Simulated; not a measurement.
# BH4+ (singlet): PBE, r2SCAN, PBE0, B3LYP, wB97M-V, B2PLYP, PBE-QIDH, RPA-PBE over displaced geometries, cc-pVTZ

Aim: run BH4+ (singlet) with these functionals over displaced geometries, and hold them against the top wave-function level at the same points.

Program: an electronic-structure code, Gaussian basis. Level of theory: cc-pVTZ, all electrons in the functionals, frozen cores in the correlation of double hybrids and RPA. These are calculated values, not measurements.

The runs, in order: PBE, r2SCAN, PBE0, B3LYP, wB97M-V, B2PLYP, PBE-QIDH, RPA-PBE, at charge 1, singlet; displaced geometry v1; displaced geometry v2 (not every functional at every point).

13 further runs of the same task are left out: 2 for a known fault of the program, 5 that didn't finish, 6 set aside as unsound or not needed.

### 1 The geometry

The geometry is a PBE0/def2-TZVP stationary point (not a proven minimum).

5 atoms, charge 1, spin multiplicity 1.

Atoms are counted from 1 here; the program's logs count them from 0.

Bond lengths: B1–H2 1.210 Å, B1–H3 1.210 Å, B1–H4 1.210 Å, B1–H5 1.210 Å. Angles: H2–B1–H3 90.0°, H2–B1–H4 90.0°, H2–B1–H5 180.0°, H3–B1–H4 180.0°, H3–B1–H5 90.0°, H4–B1–H5 90.0°.

No dispersion term is added; wB97M-V holds VV10 nonlocal correlation. B3LYP takes the VWN-RPA correlation.

The geometry shown and the zero of energy belong to the point charge 1, singlet. The yardstick, RCCSDT(Q), and other wave-function levels (R restricted, U unrestricted, valence and pair active spaces) come from earlier runs.

### 2 PBE, charge 1, singlet

File in.yaml:

```yaml
crystal:
  periodic: [false, false, false]
  atoms:
    - {symbol: B, position_ang: [0.000000, 0.000000, 0.000000]}
    - {symbol: H, position_ang: [-0.015583, 0.861426, 0.849833]}
    - {symbol: H, position_ang: [-0.021323, -0.849967, 0.861171]}
    - {symbol: H, position_ang: [0.021323, 0.849967, -0.861171]}
    - {symbol: H, position_ang: [0.015583, -0.861426, -0.849833]}
basis:
  gaussian: {orbitals: cc-pVTZ}
total_charge: 1
hamiltonian: {xc: {name: PBE}}
output: {orbitals: {seedname: orbitals}}
```

Run with:

```console
$ dft run in.yaml --threads 1 --pin off --events-out ev --progress --plain --max-ram 2393MiB
```

Log:

```text
Functional definition: PBE
  name "PBE"
  cite "Perdew, Burke & Ernzerhof, Phys. Rev. Lett. 77, 3865 (1996) doi:10.1103/PhysRevLett.77.3865"
  parent pbe
  parameter kappa = 0.804
  parameter beta = 0.06672455060314922
  exchange = pbe_x(kappa = kappa, mu = beta*pi^2/3)
  correlation = pbe_c(beta = beta)
452 factors; their error is unknown
mean field evaluation 1: about -725.1285 eV, gradient 3.2e1 eV
mean field evaluation 2: about -726.3321 eV, gradient 2.4e1 eV
mean field evaluation 4: about -728.1370 eV, gradient 2.3e-2 eV
mean field evaluation 8: about -728.1187 eV, gradient 1.5e-4 eV
mean field -728.11867623 eV, -26.7578678149 hartree, gradient 1.1e-5 eV, S^2 0.000000; 0 other end points of the search recorded, 0 dependent functions left out
reference -728.11870459 eV, -26.7578688570 hartree; 4, 4 occupied and 82, 82 virtual orbitals, 452 factors
Total energy: -728.11870459 eV, -26.7578688570 hartree
```

It took 0.85 s on 1 thread of AMD EPYC, shared host.

### 3 PBE, displaced geometry v1

File in.yaml:

```yaml
crystal:
  periodic: [false, false, false]
  atoms:
    - {symbol: B, position_ang: [0.007292, -0.000266, 0.011160]}
    - {symbol: H, position_ang: [-0.009124, 0.845018, 0.849840]}
    - {symbol: H, position_ang: [0.033100, -0.807065, 0.818564]}
    - {symbol: H, position_ang: [-0.027031, 0.830055, -0.873975]}
    - {symbol: H, position_ang: [-0.075156, -0.865159, -0.914127]}
basis:
  gaussian: {orbitals: cc-pVTZ}
total_charge: 1
hamiltonian: {xc: {name: PBE}}
output: {orbitals: {seedname: orbitals}}
```

Same command.

Log, cut to the lines that bear on the results:

```text
Functional definition: PBE
  name "PBE"
  cite "Perdew, Burke & Ernzerhof, Phys. Rev. Lett. 77, 3865 (1996) doi:10.1103/PhysRevLett.77.3865"
  parent pbe
[...]
452 factors; their error is unknown
[...]
mean field -728.01577655 eV, -26.7540863215 hartree, gradient 1.2e-5 eV, S^2 0.000000; 0 other end points of the search recorded, 0 dependent functions left out
reference -728.01580556 eV, -26.7540873873 hartree; 4, 4 occupied and 82, 82 virtual orbitals, 452 factors
Total energy: -728.01580556 eV, -26.7540873873 hartree
```

Run time: 0.83 s. Hardware: 1 thread of AMD EPYC, shared host.

From charge 1, singlet: +2.4 kcal/mol.

### 4 PBE, displaced geometry v2

File in.yaml:

```yaml
crystal:
  periodic: [false, false, false]
  atoms:
    - {symbol: B, position_ang: [0.024887, 0.013137, 0.003030]}
    - {symbol: H, position_ang: [-0.155570, 0.882936, 0.864457]}
    - {symbol: H, position_ang: [-0.084690, -0.860880, 0.867615]}
    - {symbol: H, position_ang: [0.041064, 0.783784, -0.836513]}
    - {symbol: H, position_ang: [-0.067734, -0.946742, -0.928059]}
basis:
  gaussian: {orbitals: cc-pVTZ}
total_charge: 1
hamiltonian: {xc: {name: PBE}}
output: {orbitals: {seedname: orbitals}}
```

Launched as before.

Log, cut to the lines that bear on the results:

```text
Functional definition: PBE
  name "PBE"
  cite "Perdew, Burke & Ernzerhof, Phys. Rev. Lett. 77, 3865 (1996) doi:10.1103/PhysRevLett.77.3865"
  parent pbe
[...]
452 factors; their error is unknown
[...]
mean field -727.88521339 eV, -26.7492882137 hartree, gradient 4.5e-5 eV, S^2 0.000000; 0 other end points of the search recorded, 0 dependent functions left out
reference -727.88524256 eV, -26.7492892857 hartree; 4, 4 occupied and 82, 82 virtual orbitals, 452 factors
Total energy: -727.88524256 eV, -26.7492892857 hartree
```

It took 1.1 s on 1 thread of AMD EPYC, shared host.

From charge 1, singlet: +5.4 kcal/mol.

### 5 r2SCAN, charge 1, singlet

File in.yaml:

```yaml
crystal:
  periodic: [false, false, false]
  atoms:
    - {symbol: B, position_ang: [0.000000, 0.000000, 0.000000]}
    - {symbol: H, position_ang: [-0.015583, 0.861426, 0.849833]}
    - {symbol: H, position_ang: [-0.021323, -0.849967, 0.861171]}
    - {symbol: H, position_ang: [0.021323, 0.849967, -0.861171]}
    - {symbol: H, position_ang: [0.015583, -0.861426, -0.849833]}
basis:
  gaussian: {orbitals: cc-pVTZ}
total_charge: 1
hamiltonian: {xc: {name: r2SCAN}}
output: {forces: true}
```

The command is unchanged.

Log, cut to the lines that bear on the results:

```text
Functional definition: r2SCAN
  name "r2SCAN"
  cite "Furness, Kaplan, Ning, Perdew & Sun, J. Phys. Chem. Lett. 11, 8208 (2020) doi:10.1021/acs.jpclett.0c02405"
  cite "Furness, Kaplan, Ning, Perdew & Sun, J. Phys. Chem. Lett. 11, 9248 (2020) doi:10.1021/acs.jpclett.0c03077"
  parent r2scan
[...]
452 factors; their error is unknown
[...]
Atom 1 at    -0.015583     0.861426     0.849833 Å, force     0.000417    -0.023068    -0.022757 eV/Å
Atom 2 at    -0.021323    -0.849967     0.861171 Å, force     0.000571     0.022763    -0.023063 eV/Å
Atom 3 at     0.021323     0.849967    -0.861171 Å, force    -0.000571    -0.022763     0.023063 eV/Å
Atom 4 at     0.015583    -0.861426    -0.849833 Å, force    -0.000417     0.023068     0.022757 eV/Å
Dipole moment:    -0.000000     0.000000     0.000000 e Å
```

It took 1.6 s on 1 thread of AMD EPYC, shared host.

### 6 r2SCAN, displaced geometry v1

File in.yaml:

```yaml
crystal:
  periodic: [false, false, false]
  atoms:
    - {symbol: B, position_ang: [0.007292, -0.000266, 0.011160]}
    - {symbol: H, position_ang: [-0.009124, 0.845018, 0.849840]}
    - {symbol: H, position_ang: [0.033100, -0.807065, 0.818564]}
    - {symbol: H, position_ang: [-0.027031, 0.830055, -0.873975]}
    - {symbol: H, position_ang: [-0.075156, -0.865159, -0.914127]}
basis:
  gaussian: {orbitals: cc-pVTZ}
total_charge: 1
hamiltonian: {xc: {name: r2SCAN}}
```

Same command.

Log, cut to the lines that bear on the results:

```text
Functional definition: r2SCAN
  name "r2SCAN"
  cite "Furness, Kaplan, Ning, Perdew & Sun, J. Phys. Chem. Lett. 11, 8208 (2020) doi:10.1021/acs.jpclett.0c02405"
  cite "Furness, Kaplan, Ning, Perdew & Sun, J. Phys. Chem. Lett. 11, 9248 (2020) doi:10.1021/acs.jpclett.0c03077"
  parent r2scan
[...]
452 factors; their error is unknown
[...]
mean field -728.83999867 eV, -26.7843759257 hartree, gradient 4.5e-5 eV, S^2 0.000000; 0 other end points of the search recorded, 0 dependent functions left out
reference -728.84000777 eV, -26.7843762600 hartree; 4, 4 occupied and 82, 82 virtual orbitals, 452 factors
Total energy: -728.84000777 eV, -26.7843762600 hartree
```

Wall time 1.3 s (1 thread of AMD EPYC, shared host).

From charge 1, singlet: +2.3 kcal/mol.

### 7 r2SCAN, displaced geometry v2

File in.yaml:

```yaml
crystal:
  periodic: [false, false, false]
  atoms:
    - {symbol: B, position_ang: [0.024887, 0.013137, 0.003030]}
    - {symbol: H, position_ang: [-0.155570, 0.882936, 0.864457]}
    - {symbol: H, position_ang: [-0.084690, -0.860880, 0.867615]}
    - {symbol: H, position_ang: [0.041064, 0.783784, -0.836513]}
    - {symbol: H, position_ang: [-0.067734, -0.946742, -0.928059]}
basis:
  gaussian: {orbitals: cc-pVTZ}
total_charge: 1
hamiltonian: {xc: {name: r2SCAN}}
output: {forces: true}
```

Launched as before.

Log, cut to the lines that bear on the results:

```text
Functional definition: r2SCAN
  name "r2SCAN"
  cite "Furness, Kaplan, Ning, Perdew & Sun, J. Phys. Chem. Lett. 11, 8208 (2020) doi:10.1021/acs.jpclett.0c02405"
  cite "Furness, Kaplan, Ning, Perdew & Sun, J. Phys. Chem. Lett. 11, 9248 (2020) doi:10.1021/acs.jpclett.0c03077"
  parent r2scan
[...]
452 factors; their error is unknown
[...]
Atom 1 at    -0.155570     0.882936     0.864457 Å, force     0.376077    -0.371255    -0.261332 eV/Å
Atom 2 at    -0.084690    -0.860880     0.867615 Å, force    -0.040543     0.308282    -0.471292 eV/Å
Atom 3 at     0.041064     0.783784    -0.836513 Å, force    -0.046670     1.161538    -1.374935 eV/Å
Atom 4 at    -0.067734    -0.946742    -0.928059 Å, force     0.414880     1.335116     1.454940 eV/Å
Dipole moment:     0.008848    -0.056875    -0.009703 e Å
```

Run time: 2 s. Hardware: 1 thread of AMD EPYC, shared host.

From charge 1, singlet: +5.9 kcal/mol.

### 8 PBE0, charge 1, singlet

File in.yaml:

```yaml
crystal:
  periodic: [false, false, false]
  atoms:
    - {symbol: B, position_ang: [0.000000, 0.000000, 0.000000]}
    - {symbol: H, position_ang: [-0.015583, 0.861426, 0.849833]}
    - {symbol: H, position_ang: [-0.021323, -0.849967, 0.861171]}
    - {symbol: H, position_ang: [0.021323, 0.849967, -0.861171]}
    - {symbol: H, position_ang: [0.015583, -0.861426, -0.849833]}
basis:
  gaussian: {orbitals: cc-pVTZ}
total_charge: 1
hamiltonian: {xc: {name: PBE0}}
output: {forces: true, orbitals: {seedname: orbitals}}
```

The command is unchanged.

Log, cut to the lines that bear on the results:

```text
Functional definition: PBE0
  name "PBE0"
  cite "Adamo & Barone, J. Chem. Phys. 110, 6158 (1999) doi:10.1063/1.478522"
  cite "Perdew, Burke & Ernzerhof, Phys. Rev. Lett. 77, 3865 (1996) doi:10.1103/PhysRevLett.77.3865"
  parent pbe
[...]
452 factors; their error is unknown
[...]
mean field -728.24762351 eV, -26.7626065399 hartree, gradient 4.5e-6 eV, S^2 0.000000; 0 other end points of the search recorded, 0 dependent functions left out
[...]
Atom 1 at    -0.015583     0.861426     0.849833 Å, force     0.000102    -0.005612    -0.005536 eV/Å
Atom 2 at    -0.021323    -0.849967     0.861171 Å, force     0.000139     0.005539    -0.005612 eV/Å
Atom 3 at     0.021323     0.849967    -0.861171 Å, force    -0.000139    -0.005539     0.005612 eV/Å
Atom 4 at     0.015583    -0.861426    -0.849833 Å, force    -0.000102     0.005612     0.005536 eV/Å
Dipole moment:    -0.000000    -0.000000     0.000000 e Å
```

Wall time 1.2 s (1 thread of AMD EPYC, shared host).

The fields below are evaluated on a grid from the run's orbitals.

Frontier orbitals at PBE0/cc-pVTZ, with the share of their density that lies nearest to each atom:

| orbital | energy (eV) | lies on |
| --- | --- | --- |
| HOMO-1 | -19.61 | H3, H4 about 36 % each; B1 21 % |
| HOMO | -19.61 | H2, H5 about 36 % each; B1 21 % |
| LUMO | -9.92 | B1 55 %; 4 H atoms about 11 % each |

ELF in a plane through or near 5 of the atoms.

Values, 10 rows by 14 columns:
```
0.00 0.00 0.00 0.00 0.00 0.00 0.00 0.00 0.00 0.00 0.00 0.00 0.00 0.00
0.00 0.00 0.00 0.00 0.00 0.00 0.00 0.00 0.00 0.00 0.00 0.00 0.00 0.00
0.00 0.00 0.00 0.00 0.00 0.25 0.87 0.95 0.61 0.03 0.00 0.00 0.00 0.00
0.00 0.00 0.00 0.02 0.12 0.62 0.99 1.00 0.90 0.30 0.05 0.00 0.00 0.00
0.00 0.00 0.08 0.90 0.96 0.93 0.88 0.74 0.88 0.96 0.94 0.53 0.00 0.00
0.00 0.00 0.21 0.98 1.00 1.00 0.41 0.40 0.96 1.00 0.99 0.80 0.01 0.00
0.00 0.00 0.01 0.40 0.61 0.70 0.97 1.00 0.86 0.62 0.52 0.12 0.00 0.00
0.00 0.00 0.00 0.00 0.04 0.57 0.99 1.00 0.90 0.18 0.01 0.00 0.00 0.00
0.00 0.00 0.00 0.00 0.00 0.00 0.15 0.20 0.05 0.00 0.00 0.00 0.00 0.00
0.00 0.00 0.00 0.00 0.00 0.00 0.00 0.00 0.00 0.00 0.00 0.00 0.00 0.00
```
The map spans 7.6 Å across and 7.6 Å up, centred on the molecule. Atoms in the plane (x, y in Å): B1 (0.0, 0.0), H2 (0.0, -1.2), H3 (-1.2, 0.0), H4 (1.2, 0.0), H5 (0.0, 1.2).

On the surface of density 0.002 e/bohr³ the electrostatic potential runs from 6.90 to 9.75 V.

### 9 PBE0, displaced geometry v1

File in.yaml:

```yaml
crystal:
  periodic: [false, false, false]
  atoms:
    - {symbol: B, position_ang: [0.007292, -0.000266, 0.011160]}
    - {symbol: H, position_ang: [-0.009124, 0.845018, 0.849840]}
    - {symbol: H, position_ang: [0.033100, -0.807065, 0.818564]}
    - {symbol: H, position_ang: [-0.027031, 0.830055, -0.873975]}
    - {symbol: H, position_ang: [-0.075156, -0.865159, -0.914127]}
basis:
  gaussian: {orbitals: cc-pVTZ}
total_charge: 1
hamiltonian: {xc: {name: PBE0}}
output: {orbitals: {seedname: orbitals}}
```

The command is unchanged.

Log, cut to the lines that bear on the results:

```text
Functional definition: PBE0
  name "PBE0"
  cite "Adamo & Barone, J. Chem. Phys. 110, 6158 (1999) doi:10.1063/1.478522"
  cite "Perdew, Burke & Ernzerhof, Phys. Rev. Lett. 77, 3865 (1996) doi:10.1103/PhysRevLett.77.3865"
  parent pbe
[...]
452 factors; their error is unknown
[...]
mean field -728.14783154 eV, -26.7589392528 hartree, gradient 7.7e-6 eV, S^2 0.000000; 0 other end points of the search recorded, 0 dependent functions left out
reference -728.14785346 eV, -26.7589400582 hartree; 4, 4 occupied and 82, 82 virtual orbitals, 452 factors
Total energy: -728.14785346 eV, -26.7589400582 hartree
```

Wall time 0.92 s (1 thread of AMD EPYC, shared host).

From charge 1, singlet: +2.3 kcal/mol.

### 10 PBE0, displaced geometry v2

File in.yaml:

```yaml
crystal:
  periodic: [false, false, false]
  atoms:
    - {symbol: B, position_ang: [0.024887, 0.013137, 0.003030]}
    - {symbol: H, position_ang: [-0.155570, 0.882936, 0.864457]}
    - {symbol: H, position_ang: [-0.084690, -0.860880, 0.867615]}
    - {symbol: H, position_ang: [0.041064, 0.783784, -0.836513]}
    - {symbol: H, position_ang: [-0.067734, -0.946742, -0.928059]}
basis:
  gaussian: {orbitals: cc-pVTZ}
total_charge: 1
hamiltonian: {xc: {name: PBE0}}
output: {forces: true, orbitals: {seedname: orbitals}}
```

Same command.

Log, cut to the lines that bear on the results:

```text
Functional definition: PBE0
  name "PBE0"
  cite "Adamo & Barone, J. Chem. Phys. 110, 6158 (1999) doi:10.1063/1.478522"
  cite "Perdew, Burke & Ernzerhof, Phys. Rev. Lett. 77, 3865 (1996) doi:10.1103/PhysRevLett.77.3865"
  parent pbe
[...]
452 factors; their error is unknown
[...]
mean field -727.99447606 eV, -26.7533035427 hartree, gradient 2.8e-5 eV, S^2 0.000000; 0 other end points of the search recorded, 0 dependent functions left out
[...]
Atom 1 at    -0.155570     0.882936     0.864457 Å, force     0.367070    -0.366223    -0.250033 eV/Å
Atom 2 at    -0.084690    -0.860880     0.867615 Å, force    -0.052911     0.283588    -0.455859 eV/Å
Atom 3 at     0.041064     0.783784    -0.836513 Å, force    -0.055765     1.186095    -1.413326 eV/Å
Atom 4 at    -0.067734    -0.946742    -0.928059 Å, force     0.408424     1.335453     1.459837 eV/Å
Dipole moment:     0.007310    -0.060052    -0.010543 e Å
```

Wall time 1.4 s (1 thread of AMD EPYC, shared host).

From charge 1, singlet: +5.8 kcal/mol.

### 11 B3LYP, charge 1, singlet

File in.yaml:

```yaml
crystal:
  periodic: [false, false, false]
  atoms:
    - {symbol: B, position_ang: [0.000000, 0.000000, 0.000000]}
    - {symbol: H, position_ang: [-0.015583, 0.861426, 0.849833]}
    - {symbol: H, position_ang: [-0.021323, -0.849967, 0.861171]}
    - {symbol: H, position_ang: [0.021323, 0.849967, -0.861171]}
    - {symbol: H, position_ang: [0.015583, -0.861426, -0.849833]}
basis:
  gaussian: {orbitals: cc-pVTZ}
total_charge: 1
hamiltonian: {xc: {name: B3LYP}}
```

The command is unchanged.

Log, cut to the lines that bear on the results:

```text
Functional definition: B3LYP
  name "B3LYP"
  cite "Stephens, Devlin, Chabalowski & Frisch, J. Phys. Chem. 98, 11623 (1994) doi:10.1021/j100096a001"
  cite "Becke, Phys. Rev. A 38, 3098 (1988) doi:10.1103/PhysRevA.38.3098"
  cite "Lee, Yang & Parr, Phys. Rev. B 37, 785 (1988) doi:10.1103/PhysRevB.37.785"
  cite "Vosko, Wilk & Nusair, Can. J. Phys. 58, 1200 (1980) doi:10.1139/p80-159"
[...]
452 factors; their error is unknown
[...]
mean field -729.75890092 eV, -26.8181449606 hartree, gradient 3.7e-6 eV, S^2 0.000000; 0 other end points of the search recorded, 0 dependent functions left out
reference -729.75907260 eV, -26.8181512695 hartree; 4, 4 occupied and 82, 82 virtual orbitals, 452 factors
Total energy: -729.75907260 eV, -26.8181512695 hartree
```

Wall time 1 s (1 thread of AMD EPYC, shared host).

### 12 B3LYP, displaced geometry v1

File in.yaml:

```yaml
crystal:
  periodic: [false, false, false]
  atoms:
    - {symbol: B, position_ang: [0.007292, -0.000266, 0.011160]}
    - {symbol: H, position_ang: [-0.009124, 0.845018, 0.849840]}
    - {symbol: H, position_ang: [0.033100, -0.807065, 0.818564]}
    - {symbol: H, position_ang: [-0.027031, 0.830055, -0.873975]}
    - {symbol: H, position_ang: [-0.075156, -0.865159, -0.914127]}
basis:
  gaussian: {orbitals: cc-pVTZ}
total_charge: 1
hamiltonian: {xc: {name: B3LYP}}
```

Launched as before.

Log, cut to the lines that bear on the results:

```text
Functional definition: B3LYP
  name "B3LYP"
  cite "Stephens, Devlin, Chabalowski & Frisch, J. Phys. Chem. 98, 11623 (1994) doi:10.1021/j100096a001"
  cite "Becke, Phys. Rev. A 38, 3098 (1988) doi:10.1103/PhysRevA.38.3098"
  cite "Lee, Yang & Parr, Phys. Rev. B 37, 785 (1988) doi:10.1103/PhysRevB.37.785"
  cite "Vosko, Wilk & Nusair, Can. J. Phys. 58, 1200 (1980) doi:10.1139/p80-159"
[...]
452 factors; their error is unknown
[...]
mean field -729.66304518 eV, -26.8146223270 hartree, gradient 1.1e-5 eV, S^2 0.000000; 0 other end points of the search recorded, 0 dependent functions left out
reference -729.66321976 eV, -26.8146287425 hartree; 4, 4 occupied and 82, 82 virtual orbitals, 452 factors
Total energy: -729.66321976 eV, -26.8146287425 hartree
```

Wall time 0.89 s (1 thread of AMD EPYC, shared host).

From charge 1, singlet: +2.2 kcal/mol.

### 13 B3LYP, displaced geometry v2

File in.yaml:

```yaml
crystal:
  periodic: [false, false, false]
  atoms:
    - {symbol: B, position_ang: [0.024887, 0.013137, 0.003030]}
    - {symbol: H, position_ang: [-0.155570, 0.882936, 0.864457]}
    - {symbol: H, position_ang: [-0.084690, -0.860880, 0.867615]}
    - {symbol: H, position_ang: [0.041064, 0.783784, -0.836513]}
    - {symbol: H, position_ang: [-0.067734, -0.946742, -0.928059]}
basis:
  gaussian: {orbitals: cc-pVTZ}
total_charge: 1
hamiltonian: {xc: {name: B3LYP}}
```

The command is unchanged.

Log, cut to the lines that bear on the results:

```text
Functional definition: B3LYP
  name "B3LYP"
  cite "Stephens, Devlin, Chabalowski & Frisch, J. Phys. Chem. 98, 11623 (1994) doi:10.1021/j100096a001"
  cite "Becke, Phys. Rev. A 38, 3098 (1988) doi:10.1103/PhysRevA.38.3098"
  cite "Lee, Yang & Parr, Phys. Rev. B 37, 785 (1988) doi:10.1103/PhysRevB.37.785"
  cite "Vosko, Wilk & Nusair, Can. J. Phys. 58, 1200 (1980) doi:10.1139/p80-159"
[...]
452 factors; their error is unknown
[...]
mean field -729.50562991 eV, -26.8088374224 hartree, gradient 1.2e-5 eV, S^2 0.000000; 0 other end points of the search recorded, 0 dependent functions left out
reference -729.50580702 eV, -26.8088439310 hartree; 4, 4 occupied and 82, 82 virtual orbitals, 452 factors
Total energy: -729.50580702 eV, -26.8088439310 hartree
```

It took 1 s on 1 thread of AMD EPYC, shared host.

From charge 1, singlet: +5.8 kcal/mol.

### 14 wB97M-V, charge 1, singlet

File in.yaml:

```yaml
crystal:
  periodic: [false, false, false]
  atoms:
    - {symbol: B, position_ang: [0.000000, 0.000000, 0.000000]}
    - {symbol: H, position_ang: [-0.015583, 0.861426, 0.849833]}
    - {symbol: H, position_ang: [-0.021323, -0.849967, 0.861171]}
    - {symbol: H, position_ang: [0.021323, 0.849967, -0.861171]}
    - {symbol: H, position_ang: [0.015583, -0.861426, -0.849833]}
basis:
  gaussian: {orbitals: cc-pVTZ}
total_charge: 1
hamiltonian: {xc: {name: wB97M-V}}
output: {forces: true, orbitals: {seedname: orbitals}}
```

Same command.

Log, cut to the lines that bear on the results:

```text
Functional definition: wB97M-V
  name "wB97M-V"
  cite "Mardirossian & Head-Gordon, J. Chem. Phys. 144, 214110 (2016) doi:10.1063/1.4952647"
  cite "Becke, J. Chem. Phys. 107, 8554 (1997) doi:10.1063/1.475007"
  cite "Vydrov & Van Voorhis, J. Chem. Phys. 133, 244103 (2010) doi:10.1063/1.3521275"
  # Of w^i u^j: cxij and so on, Table III.
[...]
  gx(w, u) = 1 - cx + cx01*u + cx10*w
[...]
Atom 1 at    -0.015583     0.861426     0.849833 Å, force     0.001945    -0.107543    -0.106096 eV/Å
Atom 2 at    -0.021323    -0.849967     0.861171 Å, force     0.002662     0.106114    -0.107513 eV/Å
Atom 3 at     0.021323     0.849967    -0.861171 Å, force    -0.002662    -0.106114     0.107513 eV/Å
Atom 4 at     0.015583    -0.861426    -0.849833 Å, force    -0.001945     0.107543     0.106096 eV/Å
Dipole moment:    -0.000000    -0.000000     0.000000 e Å
```

Run time: 2.9 s. Hardware: 1 thread of AMD EPYC, shared host.

[end of part 1 of 2]
